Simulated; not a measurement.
# C3HNS: geometry optimisation from a Python script

Aim: a geometry optimisation, for C3HNS, run from a script.

Computed with an electronic-structure code through its Python package. Level of theory: PBE0/def2-SVP.

**Experimental background.**

“Laboratory and astronomical discovery of cyanothioketene, NCCHCS, in the cold starless core TMC-1”, 2024, arxiv:2405.02033 reports, for the gas of C3HNS at 2.5 K: rotational constant 1785.88 ± 0.000232 MHz.

The results are compared with them further down.

**1. The system**

Bond lengths: N1–C2 1.159 Å, C2–C3 1.412 Å, C3–C4 1.296 Å, C4–S5 1.798 Å, C3–H6 1.081 Å. Angles: N1–C2–C3 178.9°, C2–C3–C4 118.8°, C2–C3–H6 119.8°, C4–C3–H6 121.4°, C3–C4–S5 179.0°.

The script holds or builds the structure itself.

**2. The script**

Input file opt.py:

```python
"""Relax the C3HNS molecule."""

import dft as az
import numpy as np


def main() -> None:
    geometry_ang = [
        ("N", (-2.2576, -0.8296, 0.0784)),
        ("C", (-1.2652, -0.2315, 0.0368)),
        ("C", (-0.0714, 0.5204, -0.0144)),
        ("C", (1.0616, -0.1079, -0.0215)),
        ("S", (2.6498, -0.9512, -0.0328)),
        ("H", (-0.1172, 1.5997, -0.0465)),
    ]
    c3hns = az.Crystal.molecule()
    for symbol, xyz in geometry_ang:
        c3hns = c3hns.atom(symbol, xyz)

    job = (
        c3hns.calculation()
        .basis(gaussian="def2-SVP")
        .functional("pbe0")
    )
    symbols = [site.symbol for site in c3hns.cartesian_sites]
    start = np.array([site.position_ang for site in c3hns.cartesian_sites], dtype=float)
    def progress(event):
        if event["event"] == "relax_step":
            row = event["data"]
            print(f"step {row['step']:3d}  E = {row['lagrangian_ev']:.6f} eV  largest force component {row['allowed_force_max_ev_ang']:.4f} eV/A")


    rep = job.relax(force_tolerance=0.01).session().plan().execute(on_event=progress).report
    end = np.array(rep["positions_ang"])

    print(f"E = {rep['free_energy_ev']:.6f} eV = {rep['free_energy_ev'] / 27.211386246:.7f} Ha")
    print("converged:", rep["converged"], " doubts:", rep["published_state_doubts"] or "none")

    print("final positions (A) and the move of each atom")
    for symbol, xyz, old in zip(symbols, end, start):
        print(f"{symbol:2s} {xyz[0]:10.5f} {xyz[1]:10.5f} {xyz[2]:10.5f}   {np.linalg.norm(xyz - old):7.4f}")


if __name__ == "__main__":
    main()
```

**3. The run**

The run is started by

```sh
python opt.py
```

What it wrote:

```text
step   1  E = -15433.101405 eV  largest force component 7.8476 eV/A
step   2  E = -15434.073919 eV  largest force component 4.1745 eV/A
step   3  E = -15434.146416 eV  largest force component 3.9163 eV/A
step   4  E = -15434.271220 eV  largest force component 0.8538 eV/A
step   5  E = -15434.278215 eV  largest force component 0.5916 eV/A
step   6  E = -15434.285174 eV  largest force component 0.0269 eV/A
step   7  E = -15434.285237 eV  largest force component 0.0199 eV/A
step   8  E = -15434.285281 eV  largest force component 0.0066 eV/A
E = -15434.285298 eV = -567.1995230 Ha
converged: True  doubts: none
final positions (A) and the move of each atom
N    -2.28892   -0.80217    0.07808    0.0416
C    -1.27162   -0.24434    0.03732    0.0144
C    -0.04221    0.46123   -0.01305    0.0660
C     1.14009   -0.14429   -0.02222    0.0865
S     2.52549   -0.82822   -0.03380    0.1749
H    -0.06282    1.55769   -0.04632    0.0687
```

Wall time 27 s (1 thread of Arm Neoverse V1, shared host); peak memory 0.22 GiB.

**4. The run's own record**

The report of the run holds:

| item | value |
| --- | --- |
| SCF cycles in all | 86 |
| orbitals | 79 |
| total energy (eV) | -15434.28530 |

**5. Path of the relaxation**

Relaxation path:

```
step  E - E(step 1) (eV)  largest force component (eV/Å)
   1              0.0000                          7.8476
   2             -0.9725                          4.1745
   3             -1.0450                          3.9163
   4             -1.1698                          0.8538
   5             -1.1768                          0.5916
   6             -1.1838                          0.0269
   7             -1.1838                          0.0199
   8             -1.1839                          0.0066
```

Step 1 is the start.


Before: Bond lengths: N1–C2 1.159 Å, C2–C3 1.412 Å, C3–C4 1.296 Å, C4–S5 1.798 Å, C3–H6 1.081 Å. Angles: N1–C2–C3 178.9°, C2–C3–C4 118.8°, C2–C3–H6 119.8°, C4–C3–H6 121.4°, C3–C4–S5 179.0°.

After: Bond lengths: N1–C2 1.161 Å, C2–C3 1.418 Å, C3–C4 1.328 Å, C4–S5 1.545 Å, C3–H6 1.097 Å. Angles: N1–C2–C3 178.9°, C2–C3–C4 123.0°, C2–C3–H6 118.8°, C4–C3–H6 118.2°, C3–C4–S5 179.2°.

**6. Outcome**

| quantity | value |
| --- | --- |
| total energy | -15434.2853 eV |
| dipole moment | 3.96 D |
| moves of the relaxation | 7 |
| energy gained | 1.184 eV |
| last largest force component | 0.0066 eV/Å |

The relaxed geometry gives a rotational constant B of 1755.8 MHz for the commonest isotopes; measured is 1785.88 MHz (2.5 K; “Laboratory and astronomical discovery of cyanothioketene, NCCHCS, in the cold starless core TMC-1”, 2024, arxiv:2405.02033), a miss of -1.7 %. Ground-state constants hold zero-point motion. The relaxation took 7 moves; the largest shift is 0.175 Å, of atom 5 (S). The end point is the stationary point reached from this start; no frequency run checks that it is a minimum, and the basis set is modest.
